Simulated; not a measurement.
# PNH₂+ (quartet): one geometry, many settings, part 2 of 2

Gaussian basis; the settings change from run to run. Earlier steps stand in the parts before.

## 9. CCSD(T) on UHF/def2-mTZVP

in.yaml reads:

```yaml
crystal:
  periodic: [false, false, false]
  atoms:
    - {symbol: N, position_ang: [0.000000, 0.000000, 1.085170]}
    - {symbol: P, position_ang: [0.000000, 0.000000, -0.596692]}
    - {symbol: H, position_ang: [0.000000, 0.847233, 1.628141]}
    - {symbol: H, position_ang: [0.000000, -0.847233, 1.628141]}
basis:
  gaussian: {orbitals: def2-mTZVP}
total_charge: 1
magnetization: {spin_polarized: true, initial_magnetization: 3}
correlation: {method: ccsd_t, electrons: outside_noble_gas}
accuracy: high
scf: {lower_state_search: full}
```

Started as:

```sh
$ dft run in.yaml --threads 1 --pin off --events-out ev --progress --plain --max-ram 2393MiB
```

The log of the run:

```text
Functional definition: HF
  name "HF"
  cite "Fock, Z. Phys. 61, 126 (1930) doi:10.1007/BF01340294"
  parent pbe
  exchange = exact_x
  correlation = 0
837 factors; integrals over basis functions are off by at most 3.7e-9 eV
mean field evaluation 1: about -10768.7063 eV, gradient 3.6e1 eV
mean field evaluation 2: about -10768.7122 eV, gradient 3.6e1 eV
mean field evaluation 4: about -10774.1376 eV, gradient 3.0e0 eV
mean field evaluation 8: about -10774.2615 eV, gradient 2.1e-1 eV
mean field evaluation 16: about -10774.2738 eV, gradient 1.3e0 eV
mean field evaluation 32: about -10774.1312 eV, gradient 3.0e0 eV
mean field evaluation 64: about -10769.9767 eV, gradient 6.2e-5 eV
mean field evaluation 96: about -10774.3324 eV, gradient 2.0e0 eV
mean field evaluation 128: about -10775.8820 eV, gradient 7.2e-9 eV
mean field evaluation 160: about -10762.9505 eV, gradient 4.2e1 eV
mean field evaluation 192: about -10770.1209 eV, gradient 6.1e-1 eV
mean field evaluation 224: about -10770.6873 eV, gradient 1.3e-4 eV
mean field evaluation 256: about -10775.8820 eV, gradient 1.2e-3 eV
mean field evaluation 288: about -10768.6564 eV, gradient 4.9e0 eV
mean field evaluation 320: about -10770.6807 eV, gradient 4.2e-1 eV
mean field evaluation 352: about -10768.5497 eV, gradient 8.8e0 eV
mean field evaluation 384: about -10770.6873 eV, gradient 1.0e-2 eV
mean field -10775.88195947 eV, -396.0063578555 hartree, gradient 1.2e-8 eV, S^2 3.798746; 16 other end points of the search recorded, 0 dependent functions left out
determinant -10775.88195947 eV, -396.0063578555 hartree, with singles and doubles -10782.14149476 eV, -396.2363915344 hartree
determinant -10774.26290191 eV, -395.9468585873 hartree, with singles and doubles -10780.87269475 eV, -396.1897639940 hartree
determinant -10769.97670058 eV, -395.7893435938 hartree, with singles and doubles -10776.44363203 eV, -396.0269989412 hartree
6 core orbitals not correlated: weight in the atoms' cores, before any rotation towards them, 1.000 or more for the frozen orbitals, at most 0.000 for the correlated occupied ones
reference -10775.88195947 eV, -396.0063578555 hartree; 7, 4 occupied and 34, 37 virtual orbitals, 837 factors
second order -5.35446978 eV of doubles, -0.00000000 eV of singles
cycle   1  -6.25950960 eV  change    2.6e-5 eV  update   5.5e-4
cycle   2  -6.25958596 eV  change   -7.6e-5 eV  update   3.7e-4
cycle   3  -6.25961093 eV  change   -2.5e-5 eV  update   1.3e-4
cycle   4  -6.25964556 eV  change   -3.5e-5 eV  update   6.4e-5
cycle   5  -6.25973039 eV  change   -8.5e-5 eV  update   1.9e-5
cycle   6  -6.25974466 eV  change   -1.4e-5 eV  update   6.8e-6
cycle   7  -6.25974014 eV  change    4.5e-6 eV  update   3.6e-6
cycle   8  -6.25973585 eV  change    4.3e-6 eV  update   1.3e-6
cycle   9  -6.25973571 eV  change    1.4e-7 eV  update   4.3e-7
cycle  10  -6.25973606 eV  change   -3.5e-7 eV  update   1.3e-7
cycle  11  -6.25973604 eV  change    1.9e-8 eV  update   4.4e-8
cycle  12  -6.25973601 eV  change    3.2e-8 eV  update   2.2e-8
cycle  13  -6.25973592 eV  change    8.6e-8 eV  update   6.7e-8
cycle  14  -6.25973593 eV  change   -5.4e-9 eV  update   2.1e-8
cycle  15  -6.25973592 eV  change    1.0e-8 eV  update   6.4e-9
cycle  16  -6.25973592 eV  change    2.7e-9 eV  update   2.5e-9
cycle  17  -6.25973592 eV  change   4.8e-11 eV  update  8.7e-10
perturbative correction -0.13716251 eV, -0.0050406291 hartree
Total energy: -10782.27885789 eV, -396.2414395365 hartree
```

Wall time 3.1 s (1 thread of Intel Xeon 6975P-C, shared host).

From the report: ⟨S²⟩ of the determinant 3.799 (pure quartet: 3.75); correlation -6.3969 eV; T1 0.016; largest double amplitude 0.04.

## 10. CCSD/cc-pVDZ

in.yaml, as its differences from that of step 9:

```diff
@@ -8,7 +8,7 @@
 basis:
-  gaussian: {orbitals: def2-mTZVP}
+  gaussian: {orbitals: cc-pVDZ}
 total_charge: 1
 magnetization: {spin_polarized: true, initial_magnetization: 3}
-correlation: {method: ccsd_t, electrons: outside_noble_gas}
-accuracy: high
-scf: {lower_state_search: full}
+hamiltonian: {xc: {name: r2SCAN}}
+correlation: {method: ccsd, electrons: all, diis_vectors: 1}
+output: {forces: true}
```

The command is unchanged.

The log of the run:

```text
Functional definition: r2SCAN
  name "r2SCAN"
  cite "Furness, Kaplan, Ning, Perdew & Sun, J. Phys. Chem. Lett. 11, 8208 (2020) doi:10.1021/acs.jpclett.0c02405"
  cite "Furness, Kaplan, Ning, Perdew & Sun, J. Phys. Chem. Lett. 11, 9248 (2020) doi:10.1021/acs.jpclett.0c03077"
  parent r2scan
  parameter k0 = 0.174
  parameter k1 = 0.065
  parameter a1 = 4.9479
  exchange = r2scan_x(k0 = k0, k1 = k1, a1 = a1)
  correlation = r2scan_c
414 factors; integrals over basis functions are off by at most 1.4e-3 eV
mean field evaluation 1: about -10780.4815 eV, gradient 6.1e1 eV
mean field evaluation 2: about -10780.4820 eV, gradient 6.1e1 eV
mean field evaluation 4: about -10794.2289 eV, gradient 1.6e1 eV
mean field evaluation 8: about -10797.2849 eV, gradient 7.5e-1 eV
mean field evaluation 16: about -10797.2858 eV, gradient 2.2e-5 eV
mean field evaluation 32: about -10796.2503 eV, gradient 1.7e0 eV
mean field evaluation 64: about -10782.4319 eV, gradient 2.1e1 eV
mean field -10797.28582420 eV, -396.7929353761 hartree, gradient 3.7e-6 eV, S^2 3.771950; 5 other end points of the search recorded, 0 dependent functions left out
reference -10775.19389433 eV, -395.9810719277 hartree; 13, 10 occupied and 29, 32 virtual orbitals, 414 factors
second order -5.81512715 eV of doubles, -0.16144594 eV of singles
cycle   1  -6.52081819 eV  change   -5.5e-1 eV  update   5.4e-2
cycle   2  -6.74022187 eV  change   -2.2e-1 eV  update   2.1e-2
cycle   3  -6.76568675 eV  change   -2.5e-2 eV  update   8.3e-3
cycle   4  -6.77312114 eV  change   -7.4e-3 eV  update   3.8e-3
cycle   5  -6.77139798 eV  change    1.7e-3 eV  update   1.7e-3
cycle   6  -6.77109517 eV  change    3.0e-4 eV  update   7.3e-4
cycle   7  -6.77053947 eV  change    5.6e-4 eV  update   3.5e-4
cycle   8  -6.77047024 eV  change    6.9e-5 eV  update   1.7e-4
cycle   9  -6.77036623 eV  change    1.0e-4 eV  update   8.9e-5
cycle  10  -6.77036405 eV  change    2.2e-6 eV  update   4.4e-5
cycle  11  -6.77034431 eV  change    2.0e-5 eV  update   2.3e-5
cycle  12  -6.77034328 eV  change    1.0e-6 eV  update   1.2e-5
cycle  13  -6.77033807 eV  change    5.2e-6 eV  update   5.9e-6
cycle  14  -6.77033786 eV  change    2.1e-7 eV  update   3.2e-6
cycle  15  -6.77033664 eV  change    1.2e-6 eV  update   1.7e-6
cycle  16  -6.77033671 eV  change   -7.6e-8 eV  update   9.2e-7
cycle  17  -6.77033645 eV  change    2.6e-7 eV  update   5.1e-7
cycle  18  -6.77033649 eV  change   -3.7e-8 eV  update   2.9e-7
the calculation of the forces begins
Total energy: -10781.96423082 eV, -396.2298772047 hartree
Atom 0 at     0.000000     0.000000     1.085170 Å, force    -0.000000    -0.000000     4.975624 eV/Å
Atom 1 at     0.000000     0.000000    -0.596692 Å, force     0.000000    -0.000000    -6.900034 eV/Å
Atom 2 at     0.000000     0.847233     1.628141 Å, force    -0.000000     1.069788     0.962205 eV/Å
Atom 3 at     0.000000    -0.847233     1.628141 Å, force    -0.000000    -1.069788     0.962205 eV/Å
Dipole moment:     0.000000     0.000000     0.839756 e Å
```

It took 7 s on 1 thread of Intel Xeon 6975P-C, shared host.

From the report: ⟨S²⟩ of the determinant 3.772 (pure quartet: 3.75); correlation -6.7703 eV; T1 0.008; largest double amplitude 0.05. The orbitals are Kohn-Sham ones, so correlation energy and T1 don't compare with those on Hartree-Fock orbitals.

## 11. All runs side by side

 † marks a result that the program doubts.

```csv
level,correlated,functions,energy (eV),time
HF/def2-SVP,,42,-10771.1577,0.42 s
CCSDT(Q) on UHF/6-31G,valence,26,-10776.8295,2.6 s
"NEVPT2(5,6)/cc-pVDZ (excited root 1 of an average)",outside noble gas,42,-10779.9015,4.4 s
CCSDT(Q)/B/STO-3G (on B3LYP orbitals),all,16,-10656.1425,6 s
"MRCISD+Q(5,6)/STO-3G †",valence,16,-10656.1200,0.75 s
"CASCI(5,4)/6-31G (lowest root of an average, beside a point charge)",,26,-10770.4661,0.42 s
CCSD on ROHF/6-31G*,all,38,-10781.0820,0.63 s
CCSD(T) on UHF/def2-mTZVP,outside noble gas,47,-10782.2789,3.1 s
CCSD/cc-pVDZ (on r2SCAN orbitals),all,42,-10781.9642,7 s
```

## 12. What came out

The summary covers parts 1 to 2.

```
quantity                                   value
    runs                                       9
quickest                     HF/def2-SVP, 0.42 s
 slowest  CCSD/cc-pVDZ (on r2SCAN orbitals), 7 s
```

Total energies in different bases, with other cores or another treatment of relativity can't be set against each other. CCSD/cc-pVDZ (on r2SCAN orbitals) took 17 times as long as HF/def2-SVP; the jobs differ in more than the method.
